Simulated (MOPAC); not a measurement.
A run for MOPAC: PM6 on F2H2 (a complex), monomers drawn apart or pushed together.

```
PM6 1SCF PRECISE CHARGE=0 THREADS=1
F2H2

F     -0.00194010 1    -0.04565024 1     0.24123662 1
H     -0.53058077 1    -0.70195368 1    -0.14684528 1
F     -0.19925586 1    -0.46852355 1     4.37374495 1
H     -0.05409439 1    -0.24672058 1     3.48039184 1
```

The log:

```
*******************************************************************************
 **                                                                           **
 **                              MOPAC v23.2.5                                **
 **                                                                           **
 *******************************************************************************
 ** MOPAC's Digital Object Identifier: https://doi.org/10.5281/zenodo.6511958 **
 **                                                                           **
 ** Please cite the open-source release paper for use of this MOPAC version:  **
 ** J. E. Moussa and J. J. P. Stewart (2026)                                  **
 ** MOPAC: An open-source semiempirical molecular orbital program             **
 ** J. Open Source Softw., 11(119), 8025, https://doi.org/10.21105/joss.08025 **
 *******************************************************************************

                              PM6 CALCULATION RESULTS

 *******************************************************************************
 *  PM6        - The PM6 Hamiltonian to be used
 *
 *
 *
 *                 CHARGE ON SYSTEM = 0
 *
 *
 *
 *  PRECISE    - TIGHTER CRITERIA TO BE USED
 *  1SCF       - DO 1 SCF AND THEN STOP
 *  THREADS=1  - MULTI-THREADING NOT USED
 *  T=         - A TIME OF 172800.0 SECONDS REQUESTED
 *  DUMP=N     - RESTART FILE WRITTEN EVERY 7200.0 SECONDS REQUESTED
 *******************************************************************************
PM6 1SCF PRECISE CHARGE=0 THREADS=1
 F2H2

   ATOM   CHEMICAL          X               Y               Z
  NUMBER   SYMBOL      (ANGSTROMS)     (ANGSTROMS)     (ANGSTROMS)

     1       F         -0.00194010  *  -0.04565024  *   0.24123662  *
     2       H         -0.53058077  *  -0.70195368  *  -0.14684528  *
     3       F         -0.19925586  *  -0.46852355  *   4.37374495  *
     4       H         -0.05409439  *  -0.24672058  *   3.48039184  *



          CARTESIAN COORDINATES

    NO.       ATOM           X           Y           Z

     1         F         -0.0019     -0.0457      0.2412
     2         H         -0.5306     -0.7020     -0.1468
     3         F         -0.1993     -0.4685      4.3737
     4         H         -0.0541     -0.2467      3.4804

 General Reference for PM6:
 "Optimization of Parameters for Semiempirical Methods V: Modification of NDDO Approximations
 and Application to 70 Elements", J. J. P. Stewart, J. Mol. Mod., 13, 1173-1213 (2007)
 URL: https://link.springer.com/article/10.1007/s00894-007-0233-4

           Empirical Formula: H2 F2  =     4 atoms



      MOLECULAR POINT GROUP   :   Cs


      RHF CALCULATION, NO. OF DOUBLY OCCUPIED LEVELS = 8


 -------------------------------------------------------------------------------
 PM6 1SCF PRECISE CHARGE=0 THREADS=1
 F2H2



     1SCF WAS SPECIFIED, SO BFGS WAS NOT USED
     SCF FIELD WAS ACHIEVED


                              PM6 CALCULATION
                                                       MOPAC v23.2.5 Linux




          FINAL HEAT OF FORMATION =       -125.91066 KCAL/MOL =    -526.81019 KJ/MOL


          COSMO AREA              =         78.12 SQUARE ANGSTROMS
          COSMO VOLUME            =         49.40 CUBIC ANGSTROMS

          IONIZATION POTENTIAL    =         15.803643 EV
          HOMO LUMO ENERGIES (EV) =        -15.804  4.235
          NO. OF FILLED LEVELS    =          8
          MOLECULAR WEIGHT        =         40.0126         POINT GROUP:  Cs

          MOLECULAR DIMENSIONS (Angstroms)

            Atom       Atom       Distance
            F     3    H     2     4.53872
            H     2    F     1     0.80637
            H     2    H     4     0.00000


          SCF CALCULATIONS        =          1





   ATOM   CHEMICAL          X               Y               Z
  NUMBER   SYMBOL      (ANGSTROMS)     (ANGSTROMS)     (ANGSTROMS)

     1       F         -0.00194010  *  -0.04565024  *   0.24123662  *
     2       H         -0.53058077  *  -0.70195368  *  -0.14684528  *
     3       F         -0.19925586  *  -0.46852355  *   4.37374495  *
     4       H         -0.05409439  *  -0.24672058  *   3.48039184  *

                             CARTESIAN COORDINATES

   1    F       -0.001940100    -0.045650240     0.241236620
   2    H       -0.530580770    -0.701953680    -0.146845280
   3    F       -0.199255860    -0.468523550     4.373744950
   4    H       -0.054094390    -0.246720580     3.480391840


           Empirical Formula: H2 F2  =     4 atoms



      MOLECULAR POINT GROUP   :   Cs


                  EIGENVALUES
 -41.28655 -40.89946 -17.59985 -17.20834 -16.17457 -16.16832 -15.80429 -15.80364
   4.23495   4.55920


              NET ATOMIC CHARGES AND DIPOLE CONTRIBUTIONS

  ATOM NO.   TYPE          CHARGE      No. of ELECS.   s-Pop       p-Pop
    1          F          -0.269311        7.2693     1.96094     5.30837
    2          H           0.269317        0.7307     0.73068
    3          F          -0.269679        7.2697     1.96156     5.30812
    4          H           0.269673        0.7303     0.73033
 DIPOLE           X         Y         Z       TOTAL
 POINT-CHG.    -0.496    -0.562    -1.659     1.821
 HYBRID        -0.081    -0.091    -0.266     0.293
 SUM           -0.576    -0.653    -1.925     2.113


          ATOMIC ORBITAL ELECTRON POPULATIONS

     Atom    s        px        py        pz
    1  F   1.96094   1.77549   1.65396   1.87892
    2  H   0.73068
    3  F   1.96156   1.98318   1.96075   1.36419
    4  H   0.73033

 **********************
 *                    *
 * JOB ENDED NORMALLY *
 *                    *
 **********************




 == MOPAC DONE ==
```

The run finished.

Cost: around 0.03 core-seconds (rough).
